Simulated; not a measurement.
# NS+ (singlet): from Hartree-Fock to the top rungs at distance N1–S2 = 3.918 Å, 6-31G

How much of the correlation energy of NS+ (singlet) does each wave-function method recover here?

Program: an electronic-structure code, Gaussian basis. Level of theory: 6-31G, core rule «outside noble gas», up to 6 orbitals frozen. These are calculated values, not measurements.

Plan: UHF; CCSD(T) on UHF; CISD; CCSDT(Q) on RHF; CCSDT(Q) on UHF; CISDTQ; CCSDTQ on UHF; CASSCF and MRCISD+Q, 2 electrons in 2 orbitals; CASSCF and NEVPT2, 2 electrons in 2 orbitals; CASSCF and MRCISD+Q, 10 electrons in 8 orbitals; CASSCF and NEVPT2, 10 electrons in 8 orbitals; Full CI.

37 further runs of the same task are left out: 8 for a known fault of the program, 28 that didn't finish, 1 set aside as unsound or not needed. Runs told in other sessions of the task aren't counted.

### 1 What is computed

The geometry derives from a PBE0/def2-TZVP stationary point (not a proven minimum). One bond is set to the value named and the two fragments are kept rigid.

2 atoms, charge 1, spin multiplicity 1.

Atoms are counted from 1 here; the program's logs count them from 0.

No contacts short enough for the rule that draws bonds.

In the tables R marks a restricted determinant and U an unrestricted one; 'pair' is the active space of 2 electrons in 2 orbitals; 'valence' is the active space of 10 electrons in 8 orbitals; energies count from the table's Hartree-Fock row.

### 2 UHF

Contents of in.yaml:

```yaml
crystal:
  periodic: [false, false, false]
  atoms:
    - {symbol: N, position_ang: [0.000000, 0.000000, 0.000000]}
    - {symbol: S, position_ang: [0.000000, 0.000000, 3.918000]}
basis:
  gaussian: {orbitals: 6-31G}
total_charge: 1
magnetization: {spin_polarized: true, initial_magnetization: 0}
hamiltonian: {xc: hf}
output: {orbitals: {seedname: orbitals}}
```

Launch:

```bash
$ dft run in.yaml --threads 1 --pin off --events-out ev --progress --plain --max-ram 2393MiB
```

Standard output:

```text
Functional definition: HF
  name "HF"
  cite "Fock, Z. Phys. 61, 126 (1930) doi:10.1007/BF01340294"
  parent pbe
  exchange = exact_x
  correlation = 0
272 factors; integrals over basis functions are off by at most 3.4e-4 eV
mean field evaluation 1: about -12230.0994 eV, gradient 5.7e1 eV
mean field evaluation 2: about -12230.1152 eV, gradient 5.7e1 eV
mean field evaluation 4: about -12152.3057 eV, gradient 9.2e1 eV
mean field evaluation 8: about -12241.5666 eV, gradient 5.8e1 eV
mean field evaluation 16: about -12276.0487 eV, gradient 1.7e0 eV
mean field evaluation 32: about -12277.8348 eV, gradient 1.4e1 eV
mean field evaluation 64: about -12277.7877 eV, gradient 2.5e0 eV
mean field evaluation 96: about -12283.0325 eV, gradient 2.3e-2 eV
mean field evaluation 128: about -12280.1039 eV, gradient 8.0e0 eV
mean field evaluation 160: about -12280.7086 eV, gradient 3.5e0 eV
mean field evaluation 192: about -12276.4041 eV, gradient 2.2e0 eV
mean field evaluation 224: about -12267.7412 eV, gradient 3.4e1 eV
mean field evaluation 256: about -12279.6823 eV, gradient 1.0e1 eV
mean field evaluation 288: about -12281.3005 eV, gradient 4.3e0 eV
mean field -12286.61013920 eV, -451.5245944522 hartree, gradient 4.3e-6 eV, S^2 3.003517; 6 other end points of the search recorded, 0 dependent functions left out
reference -12286.61013920 eV, -451.5245944522 hartree; 11, 11 occupied and 11, 11 virtual orbitals, 272 factors
Total energy: -12286.61013920 eV, -451.5245944522 hartree
```

It took 0.6 s on 1 thread of Arm Neoverse V1, shared host.

From the report: ⟨S²⟩ of the determinant 3.004 (pure singlet: 0.00). The determinant of HF (⟨S²⟩ 3.00) is far from a pure spin state, so its energy mixes those of several spin states; that is harmless only where they are near-degenerate.

The unrestricted solution breaks the spin symmetry, so the restricted determinant is unstable here.

### 3 CCSD(T) on UHF

in.yaml, as its differences from that of step 2:

```diff
@@ -9,3 +9,2 @@
 magnetization: {spin_polarized: true, initial_magnetization: 0}
-hamiltonian: {xc: hf}
-output: {orbitals: {seedname: orbitals}}
+correlation: {method: ccsd_t, electrons: outside_noble_gas}
```

Same command.

Standard output, shortened:

```text
Functional definition: HF
  name "HF"
  cite "Fock, Z. Phys. 61, 126 (1930) doi:10.1007/BF01340294"
  parent pbe
[...]
272 factors; integrals over basis functions are off by at most 3.4e-4 eV
[...]
mean field -12286.61013920 eV, -451.5245944522 hartree, gradient 4.3e-6 eV, S^2 3.003517; 8 other end points of the search recorded, 0 dependent functions left out
determinant -12286.61013920 eV, -451.5245944522 hartree, with singles and doubles -12287.83170783 eV, -451.5694862713 hartree
determinant -12276.10369867 eV, -451.1384898841 hartree, with singles and doubles -12279.14429980 eV, -451.2502299146 hartree
determinant -12276.06049256 eV, -451.1369020889 hartree, with singles and doubles -12279.54821429 eV, -451.2650734985 hartree
determinant -12286.61013920 eV, -451.5245944522 hartree, with singles and doubles -12287.83151184 eV, -451.5694790688 hartree
determinant -12276.10369867 eV, -451.1384898841 hartree, with no singles and doubles
determinant -12276.06049256 eV, -451.1369020889 hartree, with singles and doubles -12279.78407530 eV, -451.2737412308 hartree
6 core orbitals not correlated: weight in the atoms' cores, before any rotation towards them, 1.000 or more for the frozen orbitals, at most 0.000 for the correlated occupied ones
reference -12286.61013920 eV, -451.5245944522 hartree; 5, 5 occupied and 11, 11 virtual orbitals, 272 factors
second order -0.95003790 eV of doubles, -0.00000000 eV of singles
cycle   1  -1.22137182 eV  change    8.2e-7 eV  update   5.9e-6
perturbative correction -0.00711863 eV, -0.0002616048 hartree
Total energy: -12287.83862965 eV, -451.5697406436 hartree
```

Wall time 3.2 s (1 thread of Arm Neoverse V1, shared host).

From the report: ⟨S²⟩ of the determinant 3.004 (pure singlet: 0.00); correlation -1.2285 eV; T1 0.006; largest double amplitude 0.04. The determinant of CCSD(T) (⟨S²⟩ 3.00) is far from a pure spin state, so its energy mixes those of several spin states; high orders of coupled cluster remove much of that, low ones don't.

### 4 CISD

in.yaml, as its differences from that of step 3:

```diff
@@ -8,3 +8,2 @@
 total_charge: 1
-magnetization: {spin_polarized: true, initial_magnetization: 0}
-correlation: {method: ccsd_t, electrons: outside_noble_gas}
+correlation: {active_space: {ras: {orbitals: [5, 0, 11], electrons: 10, max_holes: 2, max_particles: 2}, fixed_orbitals: true}}
```

Same command.

Standard output, shortened:

```text
Functional definition: HF
  name "HF"
  cite "Fock, Z. Phys. 61, 126 (1930) doi:10.1007/BF01340294"
  parent pbe
[...]
272 factors; integrals over basis functions are off by at most 3.4e-4 eV
[...]
mean field -12276.66108660 eV, -451.1589735127 hartree, gradient 5.6e-7 eV, S^2 0.000000; 24 other end points of the search recorded, 0 dependent functions left out
reference -12276.66108660 eV, -451.1589735127 hartree; 11, 11 occupied and 11, 11 virtual orbitals, 272 factors
state -12282.02173802 eV, -451.3559738187 hartree
Total energy: -12282.02173802 eV, -451.3559738187 hartree
```

Wall time 0.84 s (1 thread of Arm Neoverse V1, shared host).

From the report: 1,206 determinants.

### 5 CCSDT(Q) on RHF

in.yaml, as its differences from that of step 4:

```diff
@@ -8,2 +8,3 @@
 total_charge: 1
-correlation: {active_space: {ras: {orbitals: [5, 0, 11], electrons: 10, max_holes: 2, max_particles: 2}, fixed_orbitals: true}}
+magnetization: {spin_polarized: false}
+correlation: {method: ccsdt_q, electrons: outside_noble_gas}
```

The command is unchanged.

Standard output:

```text
Functional definition: HF
  name "HF"
  cite "Fock, Z. Phys. 61, 126 (1930) doi:10.1007/BF01340294"
  parent pbe
  exchange = exact_x
  correlation = 0
432 factors; integrals over basis functions are off by at most 3.2e-8 eV
mean field evaluation 1: about -12230.1059 eV, gradient 8.1e1 eV
mean field evaluation 2: about -12230.1088 eV, gradient 8.1e1 eV
mean field evaluation 4: about -12153.0843 eV, gradient 1.3e2 eV
mean field evaluation 8: about -12251.7765 eV, gradient 7.3e1 eV
mean field evaluation 16: about -12276.1035 eV, gradient 7.6e-2 eV
mean field evaluation 32: about -12276.2861 eV, gradient 5.8e-1 eV
mean field evaluation 64: about -12235.9777 eV, gradient 8.9e1 eV
mean field evaluation 96: about -12276.1034 eV, gradient 8.1e-2 eV
mean field evaluation 128: about -12275.0296 eV, gradient 1.4e1 eV
mean field evaluation 160: about -12276.3341 eV, gradient 3.2e-4 eV
mean field evaluation 192: about -12276.6610 eV, gradient 9.6e-3 eV
mean field evaluation 224: about -12276.6606 eV, gradient 8.5e-2 eV
mean field evaluation 256: about -12276.3341 eV, gradient 2.7e-2 eV
mean field evaluation 288: about -12276.2463 eV, gradient 9.3e-1 eV
mean field evaluation 320: about -12274.8024 eV, gradient 1.5e1 eV
mean field evaluation 352: about -12275.4323 eV, gradient 9.6e0 eV
mean field evaluation 384: about -12275.8960 eV, gradient 2.7e-1 eV
mean field evaluation 416: about -12276.2563 eV, gradient 1.3e-1 eV
mean field evaluation 448: about -12275.8491 eV, gradient 4.7e-1 eV
mean field evaluation 480: about -12263.4510 eV, gradient 1.3e-2 eV
mean field evaluation 512: about -12276.6611 eV, gradient 4.3e-3 eV
mean field evaluation 544: about -12276.3341 eV, gradient 1.7e-2 eV
mean field evaluation 576: about -12263.4510 eV, gradient 3.2e-2 eV
mean field evaluation 608: about -12263.4643 eV, gradient 1.7e-4 eV
mean field evaluation 640: about -12263.0963 eV, gradient 1.7e-1 eV
mean field evaluation 672: about -12262.3853 eV, gradient 4.6e0 eV
mean field evaluation 704: about -12250.2990 eV, gradient 7.6e-3 eV
mean field evaluation 736: about -12248.7211 eV, gradient 9.5e-2 eV
mean field evaluation 768: about -12248.5199 eV, gradient 1.6e-2 eV
mean field evaluation 800: about -12276.0067 eV, gradient 5.8e-1 eV
mean field evaluation 832: about -12276.3408 eV, gradient 2.0e0 eV
mean field evaluation 864: about -12275.9114 eV, gradient 3.6e-4 eV
mean field evaluation 896: about -12263.0635 eV, gradient 1.4e0 eV
mean field evaluation 928: about -12263.0773 eV, gradient 3.0e-3 eV
mean field evaluation 960: about -12276.4480 eV, gradient 9.5e-1 eV
mean field evaluation 992: about -12276.3283 eV, gradient 6.1e-1 eV
mean field evaluation 1024: about -12276.6662 eV, gradient 4.4e-1 eV
mean field evaluation 1056: about -12276.2126 eV, gradient 5.1e-2 eV
mean field evaluation 1088: about -12275.8309 eV, gradient 2.0e-2 eV
mean field evaluation 1120: about -12276.6611 eV, gradient 1.1e-3 eV
mean field evaluation 1152: about -12275.9932 eV, gradient 1.2e1 eV
mean field evaluation 1184: about -12263.4643 eV, gradient 8.1e-4 eV
mean field evaluation 1216: about -12276.2270 eV, gradient 3.7e-1 eV
mean field evaluation 1248: about -12263.4510 eV, gradient 2.7e-3 eV
mean field evaluation 1280: about -12276.3410 eV, gradient 3.2e-1 eV
mean field evaluation 1312: about -12275.2348 eV, gradient 1.3e1 eV
mean field evaluation 1344: about -12276.6611 eV, gradient 2.0e-4 eV
mean field evaluation 1376: about -12276.0997 eV, gradient 7.1e-2 eV
mean field -12276.66109019 eV, -451.1589736446 hartree, gradient 4.0e-9 eV, S^2 0.000000; 33 other end points of the search recorded, 0 dependent functions left out; unrestricted orbitals would lower it
[... 8 lines left out ...]
determinant -12276.66109019 eV, -451.1589736446 hartree, with singles and doubles -12279.94491159 eV, -451.2796518552 hartree
determinant -12276.64725278 eV, -451.1584651294 hartree, with singles and doubles -12279.98136032 eV, -451.2809913216 hartree
determinant -12276.33407075 eV, -451.1469559018 hartree, with singles and doubles -12276.33407075 eV, -451.1469559018 hartree
determinant -12276.25643875 eV, -451.1441029785 hartree, with singles and doubles -12278.64563753 eV, -451.2319044143 hartree
determinant -12276.21228976 eV, -451.1424805331 hartree, with singles and doubles -12278.99851479 eV, -451.2448724143 hartree
determinant -12276.10371575 eV, -451.1384905119 hartree, with singles and doubles -12279.14431205 eV, -451.2502303649 hartree
determinant -12276.06050955 eV, -451.1369027134 hartree, with singles and doubles -12279.53811430 eV, -451.2647023308 hartree
determinant -12276.00204976 eV, -451.1347543556 hartree, with singles and doubles -12278.38214246 eV, -451.2222211492 hartree
determinant -12275.91139118 eV, -451.1314227142 hartree, with singles and doubles -12275.91139118 eV, -451.1314227142 hartree
determinant -12275.89551627 eV, -451.1308393221 hartree, with singles and doubles -12278.68052383 eV, -451.2331864621 hartree
determinant -12275.83090254 eV, -451.1284648115 hartree, with singles and doubles -12278.62099977 eV, -451.2309989933 hartree
determinant -12276.66109019 eV, -451.1589736446 hartree, with singles and doubles -12281.87452647 eV, -451.3505638942 hartree
determinant -12276.25643875 eV, -451.1441029785 hartree, with no singles and doubles
determinant -12276.10371575 eV, -451.1384905119 hartree, with no singles and doubles
determinant -12276.06050955 eV, -451.1369027134 hartree, with no singles and doubles
determinant -12263.46427773 eV, -450.6739997320 hartree, with no singles and doubles
unrestricted determinant -12286.61016451 eV, -451.5245953822 hartree, S^2 3.0035
6 core orbitals not correlated: weight in the atoms' cores, before any rotation towards them, 1.000 or more for the frozen orbitals, at most 0.000 for the correlated occupied ones
[... 1 line left out ...]
second order -2.69983534 eV of doubles, -0.00000000 eV of singles
[... 299 lines left out ...]
the amplitudes didn't converge, or were refused; trying again from the screening CCSD amplitudes
[... 299 lines left out ...]
Error: not converged in 300 cycles: update norm 2.329e-3, energy change 2.391e-2 eV, smallest ratio of the change in the update to the step in singles and doubles: 1.1e-3
```

Wall time 14 s (1 thread of Arm Neoverse V1, shared host).

The run did not converge; it gives no energy for the table.

### 6 CCSDT(Q) on UHF

in.yaml, as its differences from that of step 5:

```diff
@@ -8,3 +8,3 @@
 total_charge: 1
-magnetization: {spin_polarized: false}
+magnetization: {spin_polarized: true, initial_magnetization: 0}
 correlation: {method: ccsdt_q, electrons: outside_noble_gas}
```

The command is unchanged.

Standard output, shortened:

```text
Functional definition: HF
  name "HF"
  cite "Fock, Z. Phys. 61, 126 (1930) doi:10.1007/BF01340294"
  parent pbe
[...]
432 factors; integrals over basis functions are off by at most 3.2e-8 eV
[...]
mean field -12286.61016451 eV, -451.5245953822 hartree, gradient 4.3e-6 eV, S^2 3.003518; 8 other end points of the search recorded, 0 dependent functions left out
determinant -12286.61016451 eV, -451.5245953822 hartree, with singles and doubles -12287.83172102 eV, -451.5694867560 hartree
determinant -12276.10371575 eV, -451.1384905119 hartree, with singles and doubles -12279.14432227 eV, -451.2502307403 hartree
determinant -12276.06050955 eV, -451.1369027134 hartree, with singles and doubles -12279.54822079 eV, -451.2650737373 hartree
determinant -12286.61016451 eV, -451.5245953822 hartree, with singles and doubles -12287.83152489 eV, -451.5694795484 hartree
determinant -12276.10371575 eV, -451.1384905119 hartree, with no singles and doubles
determinant -12276.06050955 eV, -451.1369027134 hartree, with no singles and doubles
6 core orbitals not correlated: weight in the atoms' cores, before any rotation towards them, 1.000 or more for the frozen orbitals, at most 0.000 for the correlated occupied ones
reference -12286.61016451 eV, -451.5245953822 hartree; 5, 5 occupied and 11, 11 virtual orbitals, 432 factors
second order -0.95003801 eV of doubles, -0.00000000 eV of singles
cycle   1  -1.14300344 eV  change   -1.9e-1 eV  update   2.9e-2
[...]
cycle  50  -1.23130443 eV  change   -5.8e-8 eV  update   7.3e-7
perturbative correction -0.00025772 eV, -0.0000094710 hartree
Total energy: -12287.84172665 eV, -451.5698544562 hartree
```

It took 13 s on 1 thread of Arm Neoverse V1, shared host.

From the report: ⟨S²⟩ of the determinant 3.004 (pure singlet: 0.00); correlation -1.2316 eV; T1 0.006; largest double amplitude 0.07. The determinant of CCSDT(Q) (⟨S²⟩ 3.00) is far from a pure spin state, so its energy mixes those of several spin states; high orders of coupled cluster remove much of that, low ones don't.

### 7 CISDTQ

Contents of in.yaml:

```yaml
crystal:
  periodic: [false, false, false]
  atoms:
    - {symbol: N, position_ang: [0.000000, 0.000000, 0.000000]}
    - {symbol: S, position_ang: [0.000000, 0.000000, 3.918000]}
basis:
  gaussian: {orbitals: 6-31G}
total_charge: 1
correlation: {active_space: {ras: {orbitals: [5, 0, 11], electrons: 10, max_holes: 4, max_particles: 4}, fixed_orbitals: true}}
```

The command is unchanged.

Standard output, shortened:

```text
Functional definition: HF
  name "HF"
  cite "Fock, Z. Phys. 61, 126 (1930) doi:10.1007/BF01340294"
  parent pbe
[...]
272 factors; integrals over basis functions are off by at most 3.4e-4 eV
[...]
mean field -12276.66108660 eV, -451.1589735127 hartree, gradient 5.6e-7 eV, S^2 0.000000; 24 other end points of the search recorded, 0 dependent functions left out
reference -12276.66108660 eV, -451.1589735127 hartree; 11, 11 occupied and 11, 11 virtual orbitals, 272 factors
state -12287.26362412 eV, -451.5486095801 hartree
Total energy: -12287.26362412 eV, -451.5486095801 hartree
```

Wall time 2.3 s (1 thread of Arm Neoverse V1, shared host).

From the report: 139,540 determinants.

### 8 CCSDTQ on UHF

Contents of in.yaml:

```yaml
crystal:
  periodic: [false, false, false]
  atoms:
    - {symbol: N, position_ang: [0.000000, 0.000000, 0.000000]}
    - {symbol: S, position_ang: [0.000000, 0.000000, 3.918000]}
basis:
  gaussian: {orbitals: 6-31G}
total_charge: 1
magnetization: {spin_polarized: true, initial_magnetization: 0}
correlation: {method: ccsdtq, electrons: outside_noble_gas}
```

Same command.

Standard output, shortened:

```text
Functional definition: HF
  name "HF"
  cite "Fock, Z. Phys. 61, 126 (1930) doi:10.1007/BF01340294"
  parent pbe
[...]
432 factors; integrals over basis functions are off by at most 3.2e-8 eV
[...]
mean field -12286.61016451 eV, -451.5245953822 hartree, gradient 4.3e-6 eV, S^2 3.003518; 8 other end points of the search recorded, 0 dependent functions left out
determinant -12286.61016451 eV, -451.5245953822 hartree, with singles and doubles -12287.83172102 eV, -451.5694867560 hartree
determinant -12276.10371575 eV, -451.1384905119 hartree, with singles and doubles -12279.14432227 eV, -451.2502307403 hartree
determinant -12276.06050955 eV, -451.1369027134 hartree, with singles and doubles -12279.54822079 eV, -451.2650737373 hartree
determinant -12286.61016451 eV, -451.5245953822 hartree, with singles and doubles -12287.83152489 eV, -451.5694795484 hartree
determinant -12276.10371575 eV, -451.1384905119 hartree, with no singles and doubles
determinant -12276.06050955 eV, -451.1369027134 hartree, with no singles and doubles
6 core orbitals not correlated: weight in the atoms' cores, before any rotation towards them, 1.000 or more for the frozen orbitals, at most 0.000 for the correlated occupied ones
reference -12286.61016451 eV, -451.5245953822 hartree; 5, 5 occupied and 11, 11 virtual orbitals, 432 factors
second order -0.95003801 eV of doubles, -0.00000000 eV of singles
cycle   1  -1.14300344 eV  change   -1.9e-1 eV  update   2.9e-2
[...]
cycle 119  -1.23203797 eV  change    2.3e-9 eV  update   1.1e-6
Total energy: -12287.84220248 eV, -451.5698719426 hartree
```

Wall time 2.9 min (1 thread of Arm Neoverse V1, shared host); peak memory 0.39 GiB.

From the report: ⟨S²⟩ of the determinant 3.004 (pure singlet: 0.00); correlation -1.2320 eV; T1 0.007; largest double amplitude 0.14. The determinant of CCSDTQ (⟨S²⟩ 3.00) is far from a pure spin state, so its energy mixes those of several spin states; high orders of coupled cluster remove much of that, low ones don't.

### 9 CASSCF and MRCISD+Q, 2 electrons in 2 orbitals

in.yaml, as its differences from that of step 8:

```diff
@@ -8,3 +8,2 @@
 total_charge: 1
-magnetization: {spin_polarized: true, initial_magnetization: 0}
-correlation: {method: ccsdtq, electrons: outside_noble_gas}
+correlation: {method: fic_mrcisd_q, electrons: outside_noble_gas, active_space: {window: {electrons: 2, orbitals: 2}}}
```

The command is unchanged.

Standard output, shortened:

```text
Functional definition: HF
  name "HF"
  cite "Fock, Z. Phys. 61, 126 (1930) doi:10.1007/BF01340294"
  parent pbe
[...]
272 factors; integrals over basis functions are off by at most 3.4e-4 eV
[...]
mean field -12276.66108660 eV, -451.1589735127 hartree, gradient 5.6e-7 eV, S^2 0.000000; 24 other end points of the search recorded, 0 dependent functions left out; unrestricted orbitals would lower it
reference -12276.66108660 eV, -451.1589735127 hartree; 11, 11 occupied and 11, 11 virtual orbitals, 272 factors
state -12279.77423975 eV, -451.2733797810 hartree
contracted CI cycle   1: correlation 0.00000000 eV, 0.0000000000 hartree, residual 1.09e1 eV
contracted CI cycle   2: correlation -2.24711686 eV, -0.0825800216 hartree, residual 2.22e0 eV
contracted CI cycle   3: correlation -2.37763043 eV, -0.0873763066 hartree, residual 1.43e0 eV
[...]
contracted CI cycle  31: correlation -2.57505696 eV, -0.0946315979 hartree, residual 2.01e-3 eV
contracted CI cycle  32: correlation -2.57505719 eV, -0.0946316062 hartree, residual 2.12e-3 eV
contracted CI cycle  33: correlation -2.57505841 eV, -0.0946316511 hartree, residual 1.17e-2 eV
contracted CI cycle  34: correlation -2.57505655 eV, -0.0946315830 hartree, residual 2.80e-3 eV
contracted CI cycle  35: correlation -2.57505674 eV, -0.0946315899 hartree, residual 1.21e-3 eV
contracted CI cycle  36: correlation -2.57505679 eV, -0.0946315916 hartree, residual 8.56e-4 eV
contracted CI cycle  37: correlation -2.57505682 eV, -0.0946315926 hartree, residual 5.83e-4 eV
contracted CI cycle  38: correlation -2.57505683 eV, -0.0946315931 hartree, residual 3.28e-4 eV
contracted CI cycle  39: correlation -2.57505684 eV, -0.0946315933 hartree, residual 1.72e-4 eV
state -12279.77423975 eV, -451.2733797810 hartree; corrected -12283.02141389 eV, -451.3927112294 hartree
Total energy: -12283.02141389 eV, -451.3927112294 hartree
```

It took 2.4 s on 1 thread of Arm Neoverse V1, shared host.

From the report: 4 determinants; active occupations 1.01, 0.99.

(Part 1 of 2 ends here.)
